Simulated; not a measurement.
# C3H8O2: one molecule under many settings

Aim: run C3H8O2 under a spread of inputs, and see what each costs and gives.

Program: an electronic-structure code, Gaussian basis. Level of theory: the settings change from run to run. These are calculated values, not measurements.

### Step 1. The relaxed structure

The geometry comes from an earlier relaxation with PBE0-D4 in a triple-zeta def2 set; it is a stationary point, not always the lowest conformer.

SMILES `COCCO`, 13 atoms, charge 0, spin multiplicity 1.

Atoms are counted from 1 here; the program's logs count them from 0.

Bond lengths: C1–O2 1.405 Å, C1–H6 1.090 Å, C1–H7 1.098 Å, C1–H8 1.097 Å, O2–C3 1.412 Å, C3–C4 1.514 Å, C3–H9 1.093 Å, C3–H10 1.100 Å, C4–O5 1.406 Å, C4–H11 1.100 Å, C4–H12 1.093 Å, O5–H13 0.964 Å. Angles: O2–C1–H6 107.2°, O2–C1–H7 111.0°, O2–C1–H8 112.6°, H6–C1–H7 108.9°, H6–C1–H8 108.6°, H7–C1–H8 108.4°, C1–O2–C3 113.8°, O2–C3–C4 111.4°, O2–C3–H9 105.8°, O2–C3–H10 110.7°, C4–C3–H9 109.4°, C4–C3–H10 110.7°, H9–C3–H10 108.6°, C3–C4–O5 111.0°, C3–C4–H11 110.5°, C3–C4–H12 109.4°, O5–C4–H11 110.9°, O5–C4–H12 107.7° and more.

### Step 2. SPW92/pcseg-2

Input file in.yaml:

```yaml
crystal:
  periodic: [false, false, false]
  atoms:
    - {symbol: C, position_ang: [-0.895058, 1.285424, 0.741869]}
    - {symbol: O, position_ang: [0.044288, 1.090727, -0.284345]}
    - {symbol: C, position_ang: [-0.071431, -0.157674, -0.934746]}
    - {symbol: C, position_ang: [0.583447, -1.261921, -0.133023]}
    - {symbol: O, position_ang: [1.929871, -0.958527, 0.136865]}
    - {symbol: H, position_ang: [-0.737621, 2.289044, 1.137218]}
    - {symbol: H, position_ang: [-1.920774, 1.211844, 0.356743]}
    - {symbol: H, position_ang: [-0.779696, 0.565249, 1.561212]}
    - {symbol: H, position_ang: [0.448417, -0.045530, -1.889605]}
    - {symbol: H, position_ang: [-1.125897, -0.396226, -1.135142]}
    - {symbol: H, position_ang: [0.026911, -1.442597, 0.798629]}
    - {symbol: H, position_ang: [0.561610, -2.191370, -0.708612]}
    - {symbol: H, position_ang: [1.956435, -0.023240, 0.367640]}
basis:
  gaussian: {orbitals: pcseg-2}
hamiltonian: {xc: {name: SPW92}}
output: {forces: true}
```

On the command line:

```
$ dft run in.yaml --threads 4 --pin off --events-out ev --progress --plain --max-ram 10444MiB
```

What it wrote:

```text
Functional definition: SPW92
  name "SPW92"
  cite "Dirac, Proc. Camb. Phil. Soc. 26, 376 (1930) doi:10.1017/S0305004100016108"
  cite "Slater, Phys. Rev. 81, 385 (1951) doi:10.1103/PhysRev.81.385"
  cite "Perdew & Wang, Phys. Rev. B 45, 13244 (1992) doi:10.1103/PhysRevB.45.13244"
  exchange = slater_x
  correlation = pw_c
1204 factors; their error is unknown
mean field evaluation 1: about -7263.2116 eV, gradient 8.3e1 eV
mean field evaluation 2: about -7231.8916 eV, gradient 1.5e2 eV
mean field evaluation 4: about -7277.8282 eV, gradient 1.3e1 eV
mean field evaluation 8: about -7278.1133 eV, gradient 1.3e-1 eV
mean field evaluation 16: about -7278.0494 eV, gradient 1.0e-2 eV
mean field -7278.04941728 eV, -267.4633828461 hartree, gradient 1.6e-5 eV, S^2 0.000000; 0 other end points of the search recorded, 0 dependent functions left out
the calculation of the forces begins
reference -7278.04946506 eV, -267.4633846017 hartree; 21, 21 occupied and 241, 241 virtual orbitals, 1204 factors
Total energy: -7278.04946506 eV, -267.4633846017 hartree
Atom 0 at    -0.895058     1.285424     0.741869 Å, force     0.358041    -0.126159    -0.368883 eV/Å
Atom 1 at     0.044288     1.090727    -0.284345 Å, force    -0.018324    -0.125702     0.034870 eV/Å
Atom 2 at    -0.071431    -0.157674    -0.934746 Å, force     0.270392     0.010420     0.543155 eV/Å
Atom 3 at     0.583447    -1.261921    -0.133023 Å, force     0.226338     0.520235    -0.185101 eV/Å
Atom 4 at     1.929871    -0.958527     0.136865 Å, force    -0.193205    -0.579992    -0.196950 eV/Å
Atom 5 at    -0.737621     2.289044     1.137218 Å, force     0.042475     0.282302     0.116071 eV/Å
Atom 6 at    -1.920774     1.211844     0.356743 Å, force    -0.307824    -0.038631    -0.135595 eV/Å
Atom 7 at    -0.779696     0.565249     1.561212 Å, force     0.037391    -0.249107     0.253074 eV/Å
Atom 8 at     0.448417    -0.045530    -1.889605 Å, force     0.177308     0.032742    -0.280512 eV/Å
Atom 9 at    -1.125897    -0.396226    -1.135142 Å, force    -0.349617    -0.061749    -0.039721 eV/Å
Atom 10 at     0.026911    -1.442597     0.798629 Å, force    -0.209294    -0.033835     0.297626 eV/Å
Atom 11 at     0.561610    -2.191370    -0.708612 Å, force    -0.026713    -0.269864    -0.168167 eV/Å
Atom 12 at     1.956435    -0.023240     0.367640 Å, force    -0.006967     0.639342     0.130131 eV/Å
Dipole moment:    -0.469971     0.073386     0.071807 e Å
```

It took 0.65 s on 4 threads of AMD EPYC 9R45, shared host.

Largest force 0.652 eV/Å, dipole 2.31 D.

### Step 3. wB97M-V/def2-TZVPD

Options: density fitting with cc-pVTZ-jkfit.

in.yaml, as its differences from that of step 2:

```diff
@@ -17,4 +17,4 @@
 basis:
-  gaussian: {orbitals: pcseg-2}
-hamiltonian: {xc: {name: SPW92}}
+  gaussian: {orbitals: def2-TZVPD, fitting: {mean_field: cc-pVTZ-jkfit}}
+hamiltonian: {xc: {name: wB97M-V}}
 output: {forces: true}
```

Launched as before.

What it wrote:

```text
Functional definition: wB97M-V
  name "wB97M-V"
  cite "Mardirossian & Head-Gordon, J. Chem. Phys. 144, 214110 (2016) doi:10.1063/1.4952647"
  cite "Becke, J. Chem. Phys. 107, 8554 (1997) doi:10.1063/1.475007"
  cite "Vydrov & Van Voorhis, J. Chem. Phys. 133, 244103 (2010) doi:10.1063/1.3521275"
  # Of w^i u^j: cxij and so on, Table III.
  parameter omega = 0.3/bohr
  parameter cx = 0.15
  parameter cx01 = 1.007
  parameter cx10 = 0.259
  parameter css00 = 0.443
  parameter css04 = -1.437
  parameter css10 = -4.535
  parameter css20 = -3.390
  parameter css43 = 4.278
  parameter cos00 = 1.000
  parameter cos10 = 1.358
  parameter cos20 = 2.924
  parameter cos21 = -8.812
  parameter cos60 = -1.390
  parameter cos61 = 9.142
  parameter b = 6.0
  parameter c = 0.01
  gx(w, u) = 1 - cx + cx01*u + cx10*w
  gss(w, u) = css00 + css04*u^4 + css10*w + css20*w^2 + css43*w^4*u^3
  gos(w, u) = cos00 + cos10*w + (cos20 + cos21*u)*w^2 + (cos60 + cos61*u)*w^6
  exchange = spin_sum(e_x_unif_sr(omega)*gx(b97_w, b97_u_x)) + cx*exact_x_sr(omega) + exact_x_lr(omega)
  correlation = spin_sum(e_c_pw_mod_same_spin*gss(b97_w, b97_u_same))
      + integral(e_c_pw_mod_opposite_spin*gos(b97_w_opposite, b97_u_opposite)) + vv10(b, c)
635 factors; integrals over basis functions are off by at most 6.6e-1 eV
635 factors; integrals over basis functions are off by at most 8.3e-4 eV
mean field evaluation 1: about -7329.7913 eV, gradient 5.2e1 eV
mean field evaluation 2: about -7330.8471 eV, gradient 5.0e1 eV
mean field evaluation 4: about -7334.8131 eV, gradient 2.0e0 eV
mean field evaluation 8: about -7334.8323 eV, gradient 1.2e-1 eV
mean field evaluation 16: about -7334.8324 eV, gradient 5.6e-5 eV
mean field -7334.83236282 eV, -269.5501176057 hartree, gradient 5.6e-5 eV, S^2 0.000000; 0 other end points of the search recorded, 0 dependent functions left out
the calculation of the forces begins
reference -7334.83242844 eV, -269.5501200170 hartree; 21, 21 occupied and 242, 242 virtual orbitals, 635 factors
Total energy: -7334.83242844 eV, -269.5501200170 hartree
Atom 0 at    -0.895058     1.285424     0.741869 Å, force    -0.218258     0.066873     0.242663 eV/Å
Atom 1 at     0.044288     1.090727    -0.284345 Å, force     0.184819     0.133369    -0.070540 eV/Å
Atom 2 at    -0.071431    -0.157674    -0.934746 Å, force    -0.075300    -0.116373    -0.259035 eV/Å
Atom 3 at     0.583447    -1.261921    -0.133023 Å, force    -0.285273    -0.225188     0.018542 eV/Å
Atom 4 at     1.929871    -0.958527     0.136865 Å, force     0.207357     0.016750     0.042631 eV/Å
Atom 5 at    -0.737621     2.289044     1.137218 Å, force    -0.017077    -0.068942    -0.021323 eV/Å
Atom 6 at    -1.920774     1.211844     0.356743 Å, force     0.065278     0.001997     0.016887 eV/Å
Atom 7 at    -0.779696     0.565249     1.561212 Å, force     0.003182     0.039838    -0.052284 eV/Å
Atom 8 at     0.448417    -0.045530    -1.889605 Å, force    -0.033243    -0.016439     0.059769 eV/Å
Atom 9 at    -1.125897    -0.396226    -1.135142 Å, force     0.060969     0.010973     0.021607 eV/Å
Atom 10 at     0.026911    -1.442597     0.798629 Å, force     0.052752     0.016542    -0.060848 eV/Å
Atom 11 at     0.561610    -2.191370    -0.708612 Å, force    -0.002835     0.060917     0.033929 eV/Å
Atom 12 at     1.956435    -0.023240     0.367640 Å, force     0.057630     0.079682     0.028002 eV/Å
Dipole moment:    -0.477611     0.063057     0.069359 e Å
```

Wall time 3 s (4 threads of AMD EPYC 9R45, shared host); peak memory 0.87 GiB.

Largest force 0.364 eV/Å, dipole 2.34 D.

### Step 4. PBEsol/def2-SVP

Set apart from the defaults: multiplicity 3, D3(BJ) dispersion.

in.yaml, as its differences from that of step 3:

```diff
@@ -17,4 +17,4 @@
 basis:
-  gaussian: {orbitals: def2-TZVPD, fitting: {mean_field: cc-pVTZ-jkfit}}
-hamiltonian: {xc: {name: wB97M-V}}
-output: {forces: true}
+  gaussian: {orbitals: def2-SVP}
+magnetization: {spin_polarized: true, initial_magnetization: 2}
+hamiltonian: {xc: {name: PBEsol}, dispersion: d3bj}
```

The command is unchanged.

What it wrote:

```text
Functional definition: PBEsol
  name "PBEsol"
  cite "Perdew et al., Phys. Rev. Lett. 100, 136406 (2008) doi:10.1103/PhysRevLett.100.136406"
  cite "Perdew, Burke & Ernzerhof, Phys. Rev. Lett. 77, 3865 (1996) doi:10.1103/PhysRevLett.77.3865"
  parent pbesol
  exchange = pbesol_x
  correlation = pbesol_c
1224 factors; their error is unknown
mean field evaluation 1: about -7276.3657 eV, gradient 4.5e1 eV
mean field evaluation 2: about -7255.9699 eV, gradient 8.0e1 eV
mean field evaluation 4: about -7283.2884 eV, gradient 2.3e1 eV
mean field evaluation 8: about -7286.3336 eV, gradient 1.0e0 eV
mean field evaluation 16: about -7286.2921 eV, gradient 1.0e-2 eV
mean field evaluation 32: about -7283.9916 eV, gradient 7.5e0 eV
mean field -7286.29206456 eV, -267.7662945463 hartree, gradient 1.9e-5 eV, S^2 2.001476; 4 other end points of the search recorded, 0 dependent functions left out
reference -7286.29210615 eV, -267.7662960748 hartree; 22, 20 occupied and 88, 90 virtual orbitals, 1224 factors
Total energy: -7286.37225803 eV, -267.7692416023 hartree
```

Wall time 1.4 s (4 threads of AMD EPYC 9R45, shared host).

⟨S²⟩ 2.001.

### Step 5. B97M-V/def2-SVP

Set apart from the defaults: charge +1, multiplicity 2.

in.yaml, as its differences from that of step 4:

```diff
@@ -18,3 +18,5 @@
   gaussian: {orbitals: def2-SVP}
-magnetization: {spin_polarized: true, initial_magnetization: 2}
-hamiltonian: {xc: {name: PBEsol}, dispersion: d3bj}
+total_charge: 1
+magnetization: {spin_polarized: true, initial_magnetization: 1}
+hamiltonian: {xc: {name: B97M-V}}
+output: {forces: true}
```

Same command.

What it wrote:

```text
Functional definition: B97M-V
  name "B97M-V"
  cite "Mardirossian & Head-Gordon, J. Chem. Phys. 142, 074111 (2015) doi:10.1063/1.4907719"
  cite "Becke, J. Chem. Phys. 107, 8554 (1997) doi:10.1063/1.475007"
  cite "Vydrov & Van Voorhis, J. Chem. Phys. 133, 244103 (2010) doi:10.1063/1.3521275"
  # Of w^i u^j: cxij and so on, Table III.
  parameter cx00 = 1.000
  parameter cx01 = 1.308
  parameter cx02 = 1.901
  parameter cx10 = 0.416
  parameter cx11 = 3.070
  parameter css00 = 1.000
  parameter css02 = -1.855
  parameter css10 = -5.668
  parameter css32 = -20.497
  parameter css42 = -20.364
  parameter cos00 = 1.000
  parameter cos01 = 1.573
  parameter cos03 = -6.298
  parameter cos10 = 2.535
  parameter cos32 = -6.427
  parameter b = 6.0
  parameter c = 0.01
  gx(w, u) = cx00 + cx01*u + cx02*u^2 + (cx10 + cx11*u)*w
  gss(w, u) = css00 + css02*u^2 + css10*w + (css32*w^3 + css42*w^4)*u^2
  gos(w, u) = cos00 + cos01*u + cos03*u^3 + cos10*w + cos32*w^3*u^2
  exchange = spin_sum(e_x_unif_s*gx(b97_w, b97_u_x))
  correlation = spin_sum(e_c_pw_mod_same_spin*gss(b97_w, b97_u_same))
      + integral(e_c_pw_mod_opposite_spin*gos(b97_w_opposite, b97_u_opposite)) + vv10(b, c)
1224 factors; their error is unknown
mean field evaluation 1: about -7308.8111 eV, gradient 4.6e1 eV
mean field evaluation 2: about -7299.1797 eV, gradient 6.5e1 eV
mean field evaluation 4: about -7317.9400 eV, gradient 1.0e1 eV
mean field evaluation 8: about -7318.4288 eV, gradient 1.3e-1 eV
mean field evaluation 16: about -7318.3806 eV, gradient 2.4e-3 eV
mean field -7318.38062688 eV, -268.9455274612 hartree, gradient 2.8e-5 eV, S^2 0.752893; 1 other end points of the search recorded, 0 dependent functions left out
the calculation of the forces begins
reference -7318.38067313 eV, -268.9455291608 hartree; 21, 20 occupied and 89, 90 virtual orbitals, 1224 factors
Total energy: -7318.38067313 eV, -268.9455291608 hartree
Atom 0 at    -0.895058     1.285424     0.741869 Å, force    -0.209852     1.143530    -0.198041 eV/Å
Atom 1 at     0.044288     1.090727    -0.284345 Å, force    -0.303971    -1.232055     0.198185 eV/Å
Atom 2 at    -0.071431    -0.157674    -0.934746 Å, force    -0.478520     1.572686    -0.609748 eV/Å
Atom 3 at     0.583447    -1.261921    -0.133023 Å, force     1.729042    -0.724399     0.084763 eV/Å
Atom 4 at     1.929871    -0.958527     0.136865 Å, force    -1.270379    -0.571652    -0.479753 eV/Å
Atom 5 at    -0.737621     2.289044     1.137218 Å, force     0.066189     0.015296     0.043944 eV/Å
Atom 6 at    -1.920774     1.211844     0.356743 Å, force    -0.042925    -0.174299    -0.030249 eV/Å
Atom 7 at    -0.779696     0.565249     1.561212 Å, force     0.131162    -0.419872     0.056672 eV/Å
Atom 8 at     0.448417    -0.045530    -1.889605 Å, force     0.174318    -0.041182    -0.018453 eV/Å
Atom 9 at    -1.125897    -0.396226    -1.135142 Å, force     0.030325    -0.185010     0.219655 eV/Å
Atom 10 at     0.026911    -1.442597     0.798629 Å, force    -0.209815     0.298270     0.300257 eV/Å
Atom 11 at     0.561610    -2.191370    -0.708612 Å, force     0.024372    -0.106515     0.079754 eV/Å
Atom 12 at     1.956435    -0.023240     0.367640 Å, force     0.360053     0.425202     0.353014 eV/Å
Dipole moment:    -0.453425    -0.019005     0.118358 e Å
```

Wall time 4.3 s (4 threads of AMD EPYC 9R45, shared host).

Largest force 1.877 eV/Å, ⟨S²⟩ 0.753.

### Step 6. wB97X/pcseg-2

Options: multiplicity 3.

in.yaml, as its differences from that of step 5:

```diff
@@ -17,6 +17,5 @@
 basis:
-  gaussian: {orbitals: def2-SVP}
-total_charge: 1
-magnetization: {spin_polarized: true, initial_magnetization: 1}
-hamiltonian: {xc: {name: B97M-V}}
+  gaussian: {orbitals: pcseg-2}
+magnetization: {spin_polarized: true, initial_magnetization: 2}
+hamiltonian: {xc: {name: wB97X}}
 output: {forces: true}
```

Same command.

What it wrote:

```text
Functional definition: wB97X
  name "wB97X"
  cite "Chai & Head-Gordon, J. Chem. Phys. 128, 084106 (2008) doi:10.1063/1.2834918"
  cite "Becke, J. Chem. Phys. 107, 8554 (1997) doi:10.1063/1.475007"
  parameter omega = 0.3/bohr
  parameter cx = 0.157706
  parameter cx1 = 0.726479
  parameter cx2 = 1.04760
  parameter cx3 = -5.70635
  parameter cx4 = 13.2794
  parameter css1 = -4.33879
  parameter css2 = 18.2308
  parameter css3 = -31.7430
  parameter css4 = 17.2901
  parameter cos1 = 2.37031
  parameter cos2 = -11.3995
  parameter cos3 = 6.58405
  parameter cos4 = -3.78132
  # The coefficients of nought are those of the uniform gas.
  exchange = spin_sum(e_x_unif_sr(omega)*poly(b97_u_x, 1 - cx, cx1, cx2, cx3, cx4)) + cx*exact_x_sr(omega)
      + exact_x_lr(omega)
  correlation = spin_sum(e_c_pw_same_spin*poly(b97_u_same, 1, css1, css2, css3, css4))
      + integral(e_c_pw_opposite_spin*poly(b97_u_opposite, 1, cos1, cos2, cos3, cos4))
1204 factors; their error is unknown
345 factors; integrals over basis functions are off by at most 6.2e-6 eV
mean field evaluation 1: about -7323.4518 eV, gradient 3.4e1 eV
mean field evaluation 2: about -7324.3901 eV, gradient 3.4e1 eV
mean field evaluation 4: about -7328.4040 eV, gradient 2.8e0 eV
mean field evaluation 8: about -7328.5599 eV, gradient 2.9e-1 eV
mean field evaluation 16: about -7328.5510 eV, gradient 4.3e-2 eV
mean field evaluation 32: about -7328.6204 eV, gradient 1.3e-3 eV
mean field -7328.62037104 eV, -269.3218311183 hartree, gradient 9.2e-6 eV, S^2 2.006870; 4 other end points of the search recorded, 0 dependent functions left out
the calculation of the forces begins
reference -7328.62036021 eV, -269.3218307204 hartree; 22, 20 occupied and 240, 242 virtual orbitals, 1204 factors
Total energy: -7328.62036021 eV, -269.3218307204 hartree
Atom 0 at    -0.895058     1.285424     0.741869 Å, force    -0.505219     0.440619     0.122609 eV/Å
Atom 1 at     0.044288     1.090727    -0.284345 Å, force    -0.483796    -0.692234    -0.674872 eV/Å
Atom 2 at    -0.071431    -0.157674    -0.934746 Å, force    -0.223170     2.122461    -0.148773 eV/Å
Atom 3 at     0.583447    -1.261921    -0.133023 Å, force     0.417968    -1.626837    -0.700212 eV/Å
Atom 4 at     1.929871    -0.958527     0.136865 Å, force    -0.874132    -4.168756    -1.187225 eV/Å
Atom 5 at    -0.737621     2.289044     1.137218 Å, force     0.061519    -0.151392    -0.015849 eV/Å
Atom 6 at    -1.920774     1.211844     0.356743 Å, force     0.103842    -0.018529    -0.031763 eV/Å
Atom 7 at    -0.779696     0.565249     1.561212 Å, force     0.264450    -0.076476    -0.002448 eV/Å
Atom 8 at     0.448417    -0.045530    -1.889605 Å, force    -0.037738    -0.184276     0.176562 eV/Å
Atom 9 at    -1.125897    -0.396226    -1.135142 Å, force     0.080768    -0.159177     0.270793 eV/Å
Atom 10 at     0.026911    -1.442597     0.798629 Å, force     0.148737     0.483988     0.239206 eV/Å
Atom 11 at     0.561610    -2.191370    -0.708612 Å, force     0.271257    -0.068984     0.242475 eV/Å
Atom 12 at     1.956435    -0.023240     0.367640 Å, force     0.775515     4.099592     1.709499 eV/Å
Dipole moment:    -0.968729    -0.513068    -0.376493 e Å
```

It took 13 s on 4 threads of AMD EPYC 9R45, shared host; peak memory 1.3 GiB.

Largest force 4.509 eV/Å, dipole 5.57 D, ⟨S²⟩ 2.007.

### Step 7. RPA/cc-pVTZ

This run has density fitting with cc-pVTZ-jkfit, the search for lower states set to full.

in.yaml, as its differences from that of step 6:

```diff
@@ -17,5 +17,5 @@
 basis:
-  gaussian: {orbitals: pcseg-2}
-magnetization: {spin_polarized: true, initial_magnetization: 2}
-hamiltonian: {xc: {name: wB97X}}
-output: {forces: true}
+  gaussian: {orbitals: cc-pVTZ, fitting: {mean_field: cc-pVTZ-jkfit}}
+hamiltonian: {xc: {name: HF}}
+correlation: {method: rpa}
+scf: {lower_state_search: full}
```

The command is unchanged.

What it wrote:

```text
Functional definition: HF
  name "HF"
  cite "Fock, Z. Phys. 61, 126 (1930) doi:10.1007/BF01340294"
  parent pbe
  exchange = exact_x
  correlation = 0
635 factors; integrals over basis functions are off by at most 6.9e-1 eV
mean field evaluation 1: about -7290.9349 eV, gradient 3.8e1 eV
mean field evaluation 2: about -7293.6370 eV, gradient 1.9e1 eV
mean field evaluation 4: about -7294.2879 eV, gradient 8.0e-1 eV
mean field -7294.29003527 eV, -268.0602145487 hartree, gradient 2.1e-6 eV, S^2 0.000000; 0 other end points of the search recorded, 0 dependent functions left out
5 core orbitals not correlated: weight in the atoms' cores, before any rotation towards them, 1.000 or more for the frozen orbitals, at most 0.000 for the correlated occupied ones
reference -7294.29003527 eV, -268.0602145487 hartree; 16, 16 occupied and 241, 241 virtual orbitals, 635 factors
Total energy: -7326.96754704 eV, -269.2610909568 hartree
```

It took 0.6 s on 4 threads of AMD EPYC 9R45, shared host.

(Continued in part 2 of 2.)
